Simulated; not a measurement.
# BHS2 (singlet): correlated methods under varied settings at a displaced geometry (v1)

What do other methods and options give for BHS2 (singlet) at this geometry, and how long do they take?

The runs use an electronic-structure code, Gaussian basis; the settings change from run to run.

12 further runs of the same task are left out: 4 that didn't finish, 8 set aside as unsound or not needed. Runs told in other sessions of the task aren't counted.

**1. The geometry**

The geometry is a PBE0/def2-TZVP stationary point (not a proven minimum) with its atoms shifted at random (size 0.040 Å).

4 atoms, charge 0, spin multiplicity 1.

Atoms are counted from 1 here; the program's logs count them from 0.

Bond lengths: S1–B2 1.620 Å, B2–S3 1.799 Å, S3–H4 1.285 Å. Angles: S1–B2–S3 178.4°, B2–S3–H4 94.4°.

**2. HF/6-31G**

The input, in.yaml:

```yaml
crystal:
  periodic: [false, false, false]
  atoms:
    - {symbol: S, position_ang: [0.002345, -0.291946, 2.143182]}
    - {symbol: B, position_ang: [0.001481, -0.315510, 0.522980]}
    - {symbol: S, position_ang: [0.049476, -0.334172, -1.275457]}
    - {symbol: H, position_ang: [-0.053302, 0.941628, -1.390704]}
basis:
  gaussian: {orbitals: 6-31G}
magnetization: {spin_polarized: false}
hamiltonian: {xc: hf}
output: {orbitals: {seedname: orbitals}}
```

Started as:

```sh
> dft run in.yaml --threads 1 --pin off --events-out ev --progress --plain --max-ram 2393MiB
```

Log:

```text
Functional definition: HF
  name "HF"
  cite "Fock, Z. Phys. 61, 126 (1930) doi:10.1007/BF01340294"
  parent pbe
  exchange = exact_x
  correlation = 0
438 factors; integrals over basis functions are off by at most 2.5e-4 eV
mean field evaluation 1: about -22318.2310 eV, gradient 2.2e1 eV
mean field evaluation 2: about -22318.2382 eV, gradient 2.2e1 eV
mean field evaluation 4: about -22320.1794 eV, gradient 2.0e0 eV
mean field evaluation 8: about -22320.2067 eV, gradient 4.1e-4 eV
mean field -22320.20667870 eV, -820.2524662626 hartree, gradient 1.0e-5 eV, S^2 0.000000; 0 other end points of the search recorded, 0 dependent functions left out
reference -22320.20667870 eV, -820.2524662626 hartree; 19, 19 occupied and 18, 18 virtual orbitals, 438 factors
Total energy: -22320.20667870 eV, -820.2524662626 hartree
```

Wall time 0.24 s (1 thread of AMD EPYC 7B13, shared host).

**3. HF/cc-pVDZ**

in.yaml, as its differences from that of step 2:

```diff
@@ -8,5 +8,5 @@
 basis:
-  gaussian: {orbitals: 6-31G}
+  gaussian: {orbitals: cc-pVDZ, point_charges: [{charge: 0.50, position_ang: [2.650, 0.574, -0.867]}]}
 magnetization: {spin_polarized: false}
 hamiltonian: {xc: hf}
-output: {orbitals: {seedname: orbitals}}
+output: {forces: true, orbitals: {seedname: orbitals}}
```

Same command.

Log:

```text
Functional definition: HF
  name "HF"
  cite "Fock, Z. Phys. 61, 126 (1930) doi:10.1007/BF01340294"
  parent pbe
  exchange = exact_x
  correlation = 0
562 factors; integrals over basis functions are off by at most 1.3e-3 eV
mean field evaluation 1: about -22322.3658 eV, gradient 1.7e1 eV
mean field evaluation 2: about -22322.4151 eV, gradient 1.7e1 eV
mean field evaluation 4: about -22323.6899 eV, gradient 2.5e0 eV
mean field evaluation 8: about -22323.7316 eV, gradient 2.0e-1 eV
mean field -22323.73195912 eV, -820.3820179285 hartree, gradient 1.5e-5 eV, S^2 0.000000; 0 other end points of the search recorded, 0 dependent functions left out
the calculation of the forces begins
reference -22323.73195912 eV, -820.3820179285 hartree; 19, 19 occupied and 36, 36 virtual orbitals, 562 factors
Total energy: -22323.73195912 eV, -820.3820179285 hartree
Atom 0 at     0.002345    -0.291946     2.143182 Å, force     0.060627    -0.008078    -0.796889 eV/Å
Atom 1 at     0.001481    -0.315510     0.522980 Å, force    -0.104988    -0.002124     0.588711 eV/Å
Atom 2 at     0.049476    -0.334172    -1.275457 Å, force     0.497438    -1.812135     0.434933 eV/Å
Atom 3 at    -0.053302     0.941628    -1.390704 Å, force    -0.383544     1.957380    -0.227361 eV/Å
Dipole moment:    -0.171016     0.162978    -0.356119 e Å
```

It took 0.54 s on 1 thread of AMD EPYC 7B13, shared host.

**4. BCCD(T) on RHF/6-31G**

in.yaml, as its differences from that of step 3:

```diff
@@ -8,5 +8,5 @@
 basis:
-  gaussian: {orbitals: cc-pVDZ, point_charges: [{charge: 0.50, position_ang: [2.650, 0.574, -0.867]}]}
+  gaussian: {orbitals: 6-31G}
 magnetization: {spin_polarized: false}
-hamiltonian: {xc: hf}
-output: {forces: true, orbitals: {seedname: orbitals}}
+correlation: {method: bccd_t, electrons: outside_noble_gas}
+scf: {lower_state_search: off}
```

The command is unchanged.

Log:

```text
Functional definition: HF
  name "HF"
  cite "Fock, Z. Phys. 61, 126 (1930) doi:10.1007/BF01340294"
  parent pbe
  exchange = exact_x
  correlation = 0
these checks for a lower state are left out or cut short: stability, starts, cluster_reference, orbital_swaps, neighbouring_geometries, increment
438 factors; integrals over basis functions are off by at most 2.5e-4 eV
mean field evaluation 1: about -22318.2310 eV, gradient 2.2e1 eV
mean field evaluation 2: about -22318.2382 eV, gradient 2.2e1 eV
mean field evaluation 4: about -22320.1794 eV, gradient 2.0e0 eV
mean field evaluation 8: about -22320.2067 eV, gradient 4.1e-4 eV
mean field -22320.20667870 eV, -820.2524662626 hartree, gradient 1.0e-6 eV, S^2 0.000000; 0 other end points of the search recorded, 0 dependent functions left out
11 core orbitals not correlated: weight in the atoms' cores, before any rotation towards them, 1.000 or more for the frozen orbitals, at most 0.000 for the correlated occupied ones
reference -22320.20667870 eV, -820.2524662626 hartree; 8, 8 occupied and 18, 18 virtual orbitals, 438 factors
second order -4.49560272 eV of doubles, -0.00000000 eV of singles
cycle   1  -4.64640005 eV  change   -1.5e-1 eV  update   1.1e-1
cycle   2  -4.88153547 eV  change   -2.4e-1 eV  update   4.4e-2
cycle   3  -4.96113872 eV  change   -8.0e-2 eV  update   2.0e-2
cycle   4  -4.96032883 eV  change    8.1e-4 eV  update   5.1e-3
cycle   5  -4.95972195 eV  change    6.1e-4 eV  update   1.8e-3
cycle   6  -4.95993947 eV  change   -2.2e-4 eV  update   5.5e-4
cycle   7  -4.95980570 eV  change    1.3e-4 eV  update   2.2e-4
cycle   8  -4.95988747 eV  change   -8.2e-5 eV  update   9.0e-5
cycle   9  -4.95990185 eV  change   -1.4e-5 eV  update   2.8e-5
cycle  10  -4.95989205 eV  change    9.8e-6 eV  update   8.7e-6
perturbative correction -0.25194644 eV, -0.0092588609 hartree
Total energy: -22325.41851719 eV, -820.4439977944 hartree
Checks for a lower state left out: stability, starts, cluster_reference, orbital_swaps, neighbouring_geometries, increment
```

It took 0.39 s on 1 thread of AMD EPYC 7B13, shared host.

From the report: correlation -5.2118 eV; largest double amplitude 0.09.

**5. MP2 on RHF/cc-pVDZ**

in.yaml, as its differences from that of step 4:

```diff
@@ -8,5 +8,5 @@
 basis:
-  gaussian: {orbitals: 6-31G}
+  gaussian: {orbitals: cc-pVDZ}
 magnetization: {spin_polarized: false}
-correlation: {method: bccd_t, electrons: outside_noble_gas}
+correlation: {method: mp2, electrons: outside_noble_gas}
 scf: {lower_state_search: off}
```

Same command.

Log:

```text
Functional definition: HF
  name "HF"
  cite "Fock, Z. Phys. 61, 126 (1930) doi:10.1007/BF01340294"
  parent pbe
  exchange = exact_x
  correlation = 0
these checks for a lower state are left out or cut short: stability, starts, cluster_reference, orbital_swaps, neighbouring_geometries, increment
562 factors; integrals over basis functions are off by at most 1.3e-3 eV
mean field evaluation 1: about -22322.2128 eV, gradient 1.8e1 eV
mean field evaluation 2: about -22322.2592 eV, gradient 1.8e1 eV
mean field evaluation 4: about -22323.6589 eV, gradient 2.5e0 eV
mean field evaluation 8: about -22323.6993 eV, gradient 1.9e-1 eV
mean field -22323.69972891 eV, -820.3808334905 hartree, gradient 1.1e-6 eV, S^2 0.000000; 0 other end points of the search recorded, 0 dependent functions left out
11 core orbitals not correlated: weight in the atoms' cores, before any rotation towards them, 1.000 or more for the frozen orbitals, at most 0.000 for the correlated occupied ones
reference -22323.69972891 eV, -820.3808334905 hartree; 8, 8 occupied and 36, 36 virtual orbitals, 562 factors
second order -9.17247526 eV of doubles, -0.00000000 eV of singles
Total energy: -22332.87220417 eV, -820.7179157389 hartree
Checks for a lower state left out: stability, starts, cluster_reference, orbital_swaps, neighbouring_geometries, increment
```

Wall time 0.36 s (1 thread of AMD EPYC 7B13, shared host).

**6. BCCD(T) on UHF/STO-3G**

in.yaml, as its differences from that of step 5:

```diff
@@ -8,5 +8,4 @@
 basis:
-  gaussian: {orbitals: cc-pVDZ}
-magnetization: {spin_polarized: false}
-correlation: {method: mp2, electrons: outside_noble_gas}
-scf: {lower_state_search: off}
+  gaussian: {orbitals: STO-3G}
+magnetization: {spin_polarized: true, initial_magnetization: 0}
+correlation: {method: bccd_t, electrons: all}
```

Same command.

Log:

```text
Functional definition: HF
  name "HF"
  cite "Fock, Z. Phys. 61, 126 (1930) doi:10.1007/BF01340294"
  parent pbe
  exchange = exact_x
  correlation = 0
269 factors; integrals over basis functions are off by at most 4.1e-5 eV
mean field evaluation 1: about -22074.3227 eV, gradient 1.9e1 eV
mean field evaluation 2: about -22074.3456 eV, gradient 1.9e1 eV
mean field evaluation 4: about -22077.4311 eV, gradient 1.2e0 eV
mean field evaluation 8: about -22077.4520 eV, gradient 1.3e-2 eV
mean field evaluation 16: about -22075.9860 eV, gradient 7.7e0 eV
mean field evaluation 32: about -22072.5413 eV, gradient 4.3e-2 eV
mean field -22077.45201581 eV, -811.3313969465 hartree, gradient 7.8e-6 eV, S^2 0.000000; 2 other end points of the search recorded, 0 dependent functions left out
reference -22077.45201581 eV, -811.3313969465 hartree; 19, 19 occupied and 5, 5 virtual orbitals, 269 factors
second order -3.48951924 eV of doubles, -0.00000000 eV of singles
cycle   1  -3.33213503 eV  change    1.6e-1 eV  update   1.3e-1
cycle   2  -3.66441479 eV  change   -3.3e-1 eV  update   6.8e-2
cycle   3  -3.76318522 eV  change   -9.9e-2 eV  update   2.2e-2
cycle   4  -3.76468343 eV  change   -1.5e-3 eV  update   5.3e-3
cycle   5  -3.76676542 eV  change   -2.1e-3 eV  update   1.9e-3
cycle   6  -3.76699299 eV  change   -2.3e-4 eV  update   5.6e-4
cycle   7  -3.76683276 eV  change    1.6e-4 eV  update   2.5e-4
cycle   8  -3.76698457 eV  change   -1.5e-4 eV  update   1.1e-4
cycle   9  -3.76697228 eV  change    1.2e-5 eV  update   3.1e-5
perturbative correction -0.25324846 eV, -0.0093067091 hartree
Total energy: -22081.47223655 eV, -811.4791373336 hartree
```

Wall time 0.76 s (1 thread of AMD EPYC 7B13, shared host).

From the report: ⟨S²⟩ of the determinant 0.000 (pure singlet: 0.00); correlation -4.0202 eV; largest double amplitude 0.12.

**7. CCSD(T) on RHF/cc-pVDZ**

in.yaml, as its differences from that of step 6:

```diff
@@ -8,4 +8,5 @@
 basis:
-  gaussian: {orbitals: STO-3G}
-magnetization: {spin_polarized: true, initial_magnetization: 0}
-correlation: {method: bccd_t, electrons: all}
+  gaussian: {orbitals: cc-pVDZ}
+magnetization: {spin_polarized: false}
+correlation: {method: ccsd_t, electrons: valence}
+output: {forces: true}
```

The command is unchanged.

Log:

```text
Functional definition: HF
  name "HF"
  cite "Fock, Z. Phys. 61, 126 (1930) doi:10.1007/BF01340294"
  parent pbe
  exchange = exact_x
  correlation = 0
562 factors; integrals over basis functions are off by at most 1.3e-3 eV
mean field evaluation 1: about -22322.2128 eV, gradient 1.8e1 eV
mean field evaluation 2: about -22322.2592 eV, gradient 1.8e1 eV
mean field evaluation 4: about -22323.6589 eV, gradient 2.5e0 eV
mean field evaluation 8: about -22323.6993 eV, gradient 1.9e-1 eV
mean field evaluation 16: about -22323.2361 eV, gradient 1.1e1 eV
mean field -22323.69972891 eV, -820.3808334905 hartree, gradient 1.1e-6 eV, S^2 0.000000; 0 other end points of the search recorded, 0 dependent functions left out
11 core orbitals not correlated: weight in the atoms' cores, before any rotation towards them, 1.000 or more for the frozen orbitals, at most 0.000 for the correlated occupied ones
reference -22323.69972891 eV, -820.3808334905 hartree; 8, 8 occupied and 36, 36 virtual orbitals, 562 factors
second order -9.17247526 eV of doubles, -0.00000000 eV of singles
cycle   1  -9.60771829 eV  change   -4.4e-1 eV  update   9.7e-2
cycle   2  -9.88669481 eV  change   -2.8e-1 eV  update   2.9e-2
cycle   3  -9.96882887 eV  change   -8.2e-2 eV  update   1.8e-2
cycle   4  -9.96440167 eV  change    4.4e-3 eV  update   4.3e-3
cycle   5  -9.96338352 eV  change    1.0e-3 eV  update   1.5e-3
cycle   6  -9.96323470 eV  change    1.5e-4 eV  update   4.3e-4
cycle   7  -9.96318845 eV  change    4.6e-5 eV  update   1.6e-4
cycle   8  -9.96327107 eV  change   -8.3e-5 eV  update   6.5e-5
cycle   9  -9.96325870 eV  change    1.2e-5 eV  update   2.2e-5
cycle  10  -9.96325277 eV  change    5.9e-6 eV  update   7.7e-6
cycle  11  -9.96325649 eV  change   -3.7e-6 eV  update   3.2e-6
perturbative correction -0.41324749 eV, -0.0151865651 hartree
the calculation of the forces begins
Total energy: -22334.07623289 eV, -820.7621629782 hartree
Atom 0 at     0.002345    -0.291946     2.143182 Å, force    -0.035427    -0.042820     0.731536 eV/Å
Atom 1 at     0.001481    -0.315510     0.522980 Å, force     0.068854     0.127189    -0.896726 eV/Å
Atom 2 at     0.049476    -0.334172    -1.275457 Å, force     0.151189    -2.338327     0.315342 eV/Å
Atom 3 at    -0.053302     0.941628    -1.390704 Å, force    -0.184616     2.253958    -0.150152 eV/Å
Dipole moment:    -0.012687     0.195271    -0.352950 e Å
```

It took 2.3 s on 1 thread of AMD EPYC 7B13, shared host.

From the report: correlation -10.3765 eV; T1 0.018; largest double amplitude 0.08.

**8. HF/cc-pVDZ**

in.yaml, as its differences from that of step 7:

```diff
@@ -10,3 +10,3 @@
 magnetization: {spin_polarized: false}
-correlation: {method: ccsd_t, electrons: valence}
-output: {forces: true}
+hamiltonian: {xc: hf, pseudopotentials: {relativity: none}}
+output: {orbitals: {seedname: orbitals}}
```

Launched as before.

Log:

```text
Functional definition: HF
  name "HF"
  cite "Fock, Z. Phys. 61, 126 (1930) doi:10.1007/BF01340294"
  parent pbe
  exchange = exact_x
  correlation = 0
562 factors; integrals over basis functions are off by at most 1.3e-3 eV
mean field evaluation 1: about -22322.2128 eV, gradient 1.8e1 eV
mean field evaluation 2: about -22322.2592 eV, gradient 1.8e1 eV
mean field evaluation 4: about -22323.6589 eV, gradient 2.5e0 eV
mean field evaluation 8: about -22323.6993 eV, gradient 1.9e-1 eV
mean field -22323.69972891 eV, -820.3808334905 hartree, gradient 1.8e-5 eV, S^2 0.000000; 0 other end points of the search recorded, 0 dependent functions left out
reference -22323.69972891 eV, -820.3808334905 hartree; 19, 19 occupied and 36, 36 virtual orbitals, 562 factors
Total energy: -22323.69972891 eV, -820.3808334905 hartree
```

Wall time 0.39 s (1 thread of AMD EPYC 7B13, shared host).

**9. MP2 on UHF/cc-pVDZ**

in.yaml, as its differences from that of step 8:

```diff
@@ -9,4 +9,6 @@
   gaussian: {orbitals: cc-pVDZ}
-magnetization: {spin_polarized: false}
-hamiltonian: {xc: hf, pseudopotentials: {relativity: none}}
-output: {orbitals: {seedname: orbitals}}
+magnetization: {spin_polarized: true, initial_magnetization: 0}
+hamiltonian: {pseudopotentials: {relativity: none}}
+correlation: {method: mp2, electrons: outside_noble_gas}
+accuracy: high
+output: {forces: true}
```

The command is unchanged.

Log:

```text
Functional definition: HF
  name "HF"
  cite "Fock, Z. Phys. 61, 126 (1930) doi:10.1007/BF01340294"
  parent pbe
  exchange = exact_x
  correlation = 0
1154 factors; integrals over basis functions are off by at most 3.5e-9 eV
mean field evaluation 1: about -22322.2231 eV, gradient 1.3e1 eV
mean field evaluation 2: about -22322.2620 eV, gradient 1.3e1 eV
mean field evaluation 4: about -22323.6600 eV, gradient 1.7e0 eV
mean field evaluation 8: about -22323.6994 eV, gradient 1.4e-1 eV
mean field -22323.69976431 eV, -820.3808347911 hartree, gradient 5.9e-8 eV, S^2 0.000000; 0 other end points of the search recorded, 0 dependent functions left out
11 core orbitals not correlated: weight in the atoms' cores, before any rotation towards them, 1.000 or more for the frozen orbitals, at most 0.000 for the correlated occupied ones
reference -22323.69976431 eV, -820.3808347911 hartree; 8, 8 occupied and 36, 36 virtual orbitals, 1154 factors
second order -9.17250600 eV of doubles, -0.00000000 eV of singles
the calculation of the forces begins
mean field evaluation 16: about -22323.6998 eV, gradient 5.9e-8 eV
Total energy: -22332.87227031 eV, -820.7179181693 hartree
Atom 0 at     0.002345    -0.291946     2.143182 Å, force    -0.036415    -0.050105     0.475802 eV/Å
Atom 1 at     0.001481    -0.315510     0.522980 Å, force     0.075211     0.150375    -0.860227 eV/Å
Atom 2 at     0.049476    -0.334172    -1.275457 Å, force     0.137800    -2.246442     0.503745 eV/Å
Atom 3 at    -0.053302     0.941628    -1.390704 Å, force    -0.176596     2.146172    -0.119320 eV/Å
Dipole moment:    -0.013647     0.204435    -0.353370 e Å
```

Run time: 3.1 s. Hardware: 1 thread of AMD EPYC 7B13, shared host.

From the report: ⟨S²⟩ of the determinant 0.000 (pure singlet: 0.00).

**10. BCCD(T)/cc-pVDZ**

The input, in.yaml:

```yaml
crystal:
  periodic: [false, false, false]
  atoms:
    - {symbol: S, position_ang: [0.002345, -0.291946, 2.143182]}
    - {symbol: B, position_ang: [0.001481, -0.315510, 0.522980]}
    - {symbol: S, position_ang: [0.049476, -0.334172, -1.275457]}
    - {symbol: H, position_ang: [-0.053302, 0.941628, -1.390704]}
basis:
  gaussian: {orbitals: cc-pVDZ, point_charges: [{charge: -0.50, position_ang: [4.673, -0.522, -0.134]}]}
magnetization: {spin_polarized: false}
hamiltonian: {xc: {name: B3LYP}}
correlation: {method: bccd_t, electrons: outside_noble_gas}
```

Same command.

Log:

```text
Functional definition: B3LYP
  name "B3LYP"
  cite "Stephens, Devlin, Chabalowski & Frisch, J. Phys. Chem. 98, 11623 (1994) doi:10.1021/j100096a001"
  cite "Becke, Phys. Rev. A 38, 3098 (1988) doi:10.1103/PhysRevA.38.3098"
  cite "Lee, Yang & Parr, Phys. Rev. B 37, 785 (1988) doi:10.1103/PhysRevB.37.785"
  cite "Vosko, Wilk & Nusair, Can. J. Phys. 58, 1200 (1980) doi:10.1139/p80-159"
  parameter a0 = 0.2
  parameter ax = 0.72
  parameter ac = 0.81
  exchange = (1 - a0 - ax)*slater_x + ax*b88_x + a0*exact_x
  correlation = (1 - ac)*vwn_rpa_c + ac*lyp_c
562 factors; integrals over basis functions are off by at most 1.3e-3 eV
mean field evaluation 1: about -22364.5491 eV, gradient 1.6e1 eV
mean field evaluation 2: about -22364.6815 eV, gradient 1.6e1 eV
mean field evaluation 4: about -22365.4484 eV, gradient 4.4e0 eV
mean field evaluation 8: about -22365.5146 eV, gradient 6.5e-2 eV
mean field evaluation 16: about -22365.5146 eV, gradient 8.8e-6 eV
mean field -22365.51462278 eV, -821.9175024970 hartree, gradient 1.4e-6 eV, S^2 0.000000; 0 other end points of the search recorded, 0 dependent functions left out
11 core orbitals not correlated: weight in the atoms' cores, before any rotation towards them, 1.000 or more for the frozen orbitals, at most 0.000 for the correlated occupied ones
reference -22323.26052339 eV, -820.3646929851 hartree; 8, 8 occupied and 36, 36 virtual orbitals, 562 factors
second order -9.58805457 eV of doubles, -0.26739254 eV of singles
cycle   1  -9.87418804 eV  change   -3.6e-2 eV  update   1.1e-1
cycle   2  -10.14130398 eV  change   -2.7e-1 eV  update   5.0e-2
cycle   3  -10.24091020 eV  change   -1.0e-1 eV  update   1.5e-2
cycle   4  -10.24956566 eV  change   -8.7e-3 eV  update   4.2e-3
cycle   5  -10.24937230 eV  change    1.9e-4 eV  update   1.6e-3
cycle   6  -10.24905252 eV  change    3.2e-4 eV  update   5.2e-4
cycle   7  -10.24886912 eV  change    1.8e-4 eV  update   2.0e-4
cycle   8  -10.24892415 eV  change   -5.5e-5 eV  update   6.2e-5
cycle   9  -10.24892805 eV  change   -3.9e-6 eV  update   2.5e-5
cycle  10  -10.24891969 eV  change    8.4e-6 eV  update   1.0e-5
perturbative correction -0.44267843 eV, -0.0162681324 hartree
Total energy: -22333.95212151 eV, -820.7576019691 hartree
```

Run time: 1.8 s. Hardware: 1 thread of AMD EPYC 7B13, shared host.

From the report: correlation -10.6916 eV; largest double amplitude 0.07.

**11. The runs in one table**


| level | correlated | functions | energy (eV) | from RCCSDT(Q) (meV) | time |
| --- | --- | --- | --- | --- | --- |
| HF/6-31G |  | 37 | -22320.2067 |  | 0.24 s |
| HF/cc-pVDZ (beside a point charge) |  | 55 | -22323.7320 |  | 0.54 s |
| BCCD(T) on RHF/6-31G | outside noble gas | 37 | -22325.4185 |  | 0.39 s |
| MP2 on RHF/cc-pVDZ | outside noble gas | 55 | -22332.8722 | 1262.4 | 0.36 s |
| BCCD(T) on UHF/STO-3G | all | 24 | -22081.4722 |  | 0.76 s |
| CCSD(T) on RHF/cc-pVDZ | valence | 55 | -22334.0762 | 58.4 | 2.3 s |
| HF/cc-pVDZ |  | 55 | -22323.6997 |  | 0.39 s |
| MP2 on UHF/cc-pVDZ | outside noble gas | 55 | -22332.8723 |  | 3.1 s |
| BCCD(T)/cc-pVDZ (beside a point charge, on B3LYP orbitals) | outside noble gas | 55 | -22333.9521 |  | 1.8 s |

**12. Outcome**

```
quantity                      value
    runs                          9
quickest           HF/6-31G, 0.24 s
 slowest  MP2 on UHF/cc-pVDZ, 3.1 s
```

What this shows: Total energies in different bases, with other cores or another treatment of relativity can't be set against each other. MP2 on UHF/cc-pVDZ took 13 times as long as HF/6-31G; the jobs differ in more than the method. Among the correlated runs with a miss given, it spans +58 to +1262 meV.
